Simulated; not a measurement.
# NaB+ (doublet): wave-function methods side by side, def2-QZVPP

How much of the correlation energy of NaB+ (doublet) does each wave-function method recover here?

The runs use an electronic-structure code, Gaussian basis; def2-QZVPP, core rule «outside noble gas», up to 6 orbitals frozen.

The runs, in order: UHF; ROHF; CCSD(T) on UHF.

## 1. The geometry

The geometry is a PBE0/def2-TZVP stationary point (not a proven minimum).

2 atoms, charge 1, spin multiplicity 2.

Atoms are counted from 1 here; the program's logs count them from 0.

Bond lengths: B1–Na2 2.860 Å.

In the tables R marks a restricted open-shell determinant and U an unrestricted one; energies count from the table's Hartree-Fock row.

## 2. UHF

The input, in.yaml:

```yaml
crystal:
  periodic: [false, false, false]
  atoms:
    - {symbol: B, position_ang: [0.000000, 0.000000, 0.000000]}
    - {symbol: Na, position_ang: [0.000000, 0.000000, 2.860400]}
basis:
  gaussian: {orbitals: "def2-QZVPP.json"}
total_charge: 1
magnetization: {spin_polarized: true, initial_magnetization: 1}
hamiltonian: {xc: hf}
output: {orbitals: {seedname: orbitals}}
```

The run is started by

```sh
$ dft run in.yaml --threads 1 --pin off --events-out ev --progress --plain --max-ram 2393MiB
```

Standard output:

```text
Functional definition: HF
  name "HF"
  cite "Fock, Z. Phys. 61, 126 (1930) doi:10.1007/BF01340294"
  parent pbe
  exchange = exact_x
  correlation = 0
651 factors; their error is unknown
mean field evaluation 1: about -5067.0860 eV, gradient 5.8e0 eV
mean field evaluation 2: about -5067.3723 eV, gradient 1.7e0 eV
mean field evaluation 4: about -5067.4338 eV, gradient 2.7e-1 eV
mean field evaluation 8: about -5067.4367 eV, gradient 4.2e-2 eV
mean field evaluation 16: about -5067.5760 eV, gradient 1.3e-5 eV
mean field evaluation 32: about -5066.0847 eV, gradient 6.4e0 eV
mean field evaluation 64: about -5066.0543 eV, gradient 6.4e0 eV
mean field evaluation 96: about -5067.5760 eV, gradient 2.2e-5 eV
mean field -5067.57600936 eV, -186.2299834174 hartree, gradient 2.2e-5 eV, S^2 0.760976; 3 other end points of the search recorded, 0 dependent functions left out
reference -5067.57600936 eV, -186.2299834174 hartree; 8, 7 occupied and 107, 108 virtual orbitals, 651 factors
Total energy: -5067.57600936 eV, -186.2299834174 hartree
```

It took 3.4 s on 1 thread of Arm Neoverse V1, shared host.

From the report: ⟨S²⟩ of the determinant 0.761 (pure doublet: 0.75).

## 3. ROHF

in.yaml, as its differences from that of step 2:

```diff
@@ -8,3 +8,3 @@
 total_charge: 1
-magnetization: {spin_polarized: true, initial_magnetization: 1}
+magnetization: {spin_polarized: false, initial_magnetization: 1}
 hamiltonian: {xc: hf}
```

Launched as before.

Standard output:

```text
Functional definition: HF
  name "HF"
  cite "Fock, Z. Phys. 61, 126 (1930) doi:10.1007/BF01340294"
  parent pbe
  exchange = exact_x
  correlation = 0
651 factors; their error is unknown
mean field evaluation 1: about -5067.0735 eV, gradient 6.5e0 eV
mean field evaluation 2: about -5067.2882 eV, gradient 1.7e0 eV
mean field evaluation 4: about -5067.3273 eV, gradient 4.3e-1 eV
mean field evaluation 8: about -5067.4727 eV, gradient 5.9e-1 eV
mean field evaluation 16: about -5067.4729 eV, gradient 1.8e-5 eV
mean field evaluation 32: about -5066.8069 eV, gradient 4.8e0 eV
mean field -5067.47287377 eV, -186.2261932546 hartree, gradient 1.8e-5 eV, S^2 0.750000; 3 other end points of the search recorded, 0 dependent functions left out
reference -5067.47287377 eV, -186.2261932546 hartree; 8, 7 occupied and 107, 108 virtual orbitals, 651 factors
Total energy: -5067.47287377 eV, -186.2261932546 hartree
```

It took 2.2 s on 1 thread of Arm Neoverse V1, shared host.

## 4. CCSD(T) on UHF

in.yaml, as its differences from that of step 3:

```diff
@@ -8,4 +8,3 @@
 total_charge: 1
-magnetization: {spin_polarized: false, initial_magnetization: 1}
-hamiltonian: {xc: hf}
-output: {orbitals: {seedname: orbitals}}
+magnetization: {spin_polarized: true, initial_magnetization: 1}
+correlation: {method: ccsd_t, electrons: outside_noble_gas}
```

The run is started by

```sh
$ dft run in.yaml --threads 4 --pin off --events-out ev --progress --plain --max-ram 9574MiB
```

Standard output (excerpt; [...] marks lines left out):

```text
Functional definition: HF
  name "HF"
  cite "Fock, Z. Phys. 61, 126 (1930) doi:10.1007/BF01340294"
  parent pbe
[...]
703 factors; integrals over basis functions are off by at most 9.8e-4 eV
[...]
mean field -5067.57625141 eV, -186.2299923129 hartree, gradient 1.7e-6 eV, S^2 0.760976; 9 other end points of the search recorded, 0 dependent functions left out
determinant -5067.57625141 eV, -186.2299923129 hartree, with singles and doubles -5069.41494782 eV, -186.2975631595 hartree
determinant -5067.08066243 eV, -186.2117797536 hartree, with singles and doubles -5068.91501453 eV, -186.2791909501 hartree
determinant -5067.57625141 eV, -186.2299923129 hartree, with singles and doubles -5069.33471564 eV, -186.2946146812 hartree
determinant -5067.08066243 eV, -186.2117797536 hartree, with singles and doubles -5068.85698294 eV, -186.2770583284 hartree
6 core orbitals not correlated: weight in the atoms' cores, before any rotation towards them, 1.000 or more for the frozen orbitals, at most 0.000 for the correlated occupied ones
reference -5067.57625141 eV, -186.2299923129 hartree; 2, 1 occupied and 107, 108 virtual orbitals, 703 factors
second order -1.24117197 eV of doubles, -0.00000000 eV of singles
cycle   1  -1.75846328 eV  change    9.4e-7 eV  update   3.0e-6
perturbative correction -0.03739499 eV, -0.0013742406 hartree
Total energy: -5069.37210969 eV, -186.2959888873 hartree
```

Wall time 9.5 s (4 threads of Arm Neoverse V1, shared host); peak memory 0.82 GiB.

From the report: ⟨S²⟩ of the determinant 0.761 (pure doublet: 0.75); correlation -1.7959 eV; T1 0.019; largest double amplitude 0.08.

## 5. All levels against the top one

No level here is safe as a reference; UCCSD(T) serves as a yardstick only. Rows without a time come out of other runs: HF, MP2 and CCSD of CCSD(T), CCSDT of CCSDT(Q).

Differences are taken before rounding.

```
  method  energy from the lowest RHF (meV)  from UCCSD(T) (meV)   time
     RHF                               0.0              +1899.2       
     UHF                            -103.4              +1795.9       
    UMP2                           -1344.5               +554.7       
   UCCSD                           -1861.8                +37.4       
UCCSD(T)                           -1899.2                    0  9.5 s
```

## 6. Summary of results

| quantity | value |
| --- | --- |
| UCCSD(T) below the RHF energy | -1.8992 eV |
| UMP2 from UCCSD(T) | +554.7 meV |
